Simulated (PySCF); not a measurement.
**Reproducing measurements on isoxazole**

**The experiment to reproduce.**

NIST CCCBDB Release 22 (SRD 101), experimental dipoles lists, for the gas: dipole moment 2.9 D.

The runs below try to reproduce these values; the comparison stands at the end.

Isoxazole, C₃H₃NO.
Numbering: `[cH:1]1[cH:2][n:3][o:4][cH:5]1` (hydrogens: H6 on C1; H7 on C2; H8 on C5)

Cartesian coordinates in Å at the GFN2-xTB level; atoms count from 1:
```
atom  x, y, z in Å
C1     0.0149    0.7791    0.0018
C2     1.0848   -0.1453    0.0361
N3     0.6394   -1.3692    0.0127
O4    -0.7073   -1.3038   -0.0373
C5    -1.0849   -0.0243   -0.0435
H6     0.0612    1.8470    0.0094
H7     2.1374    0.0471    0.0769
H8    -2.1364    0.1787   -0.0807
```

Runs made with PySCF (gas phase, on this GFN2-xTB geometry; no spin–orbit coupling):

| level | job | basis functions | wall time |
| --- | --- | --- | --- |
| PBE0/pcSseg-1 | shieldings, ring-centre shieldings, charges and field gradients | 100 | 5.2 s |
| CAM-B3LYP/def2-SVPD | 8 singlets by full TDDFT, 3 Tamm–Dancoff triplets, polarisability | 127 | 10 s |
| B3LYP/pcJ-1 | spin–spin couplings from 8 perturbed nuclei | 165 | 16 s |

Hardware: one thread, Arm Neoverse V2 (shared host).

## Comparison

**Dipole moment.** Measured: 2.9 D (NIST CCCBDB Release 22 (SRD 101), experimental dipoles).

```csv
level,computed (D),computed − measured (D),% (from the printed values)
PBE0/pcSseg-1,2.98,+0.08,+3
CAM-B3LYP/def2-SVPD,3.06,+0.16,+6
B3LYP/pcJ-1,2.99,+0.09,+3
```

Closest is PBE0/pcSseg-1 (+0.08 D), furthest CAM-B3LYP/def2-SVPD (+0.16 D); one molecule doesn't rank methods. All 3 levels lie above the measurement. The computed dipoles belong to one fixed geometry; measured ones are averaged over vibrations unless marked μe. Magnitudes are compared, not signs.

No measured geometry was used, and the causes of the misses weren't examined.
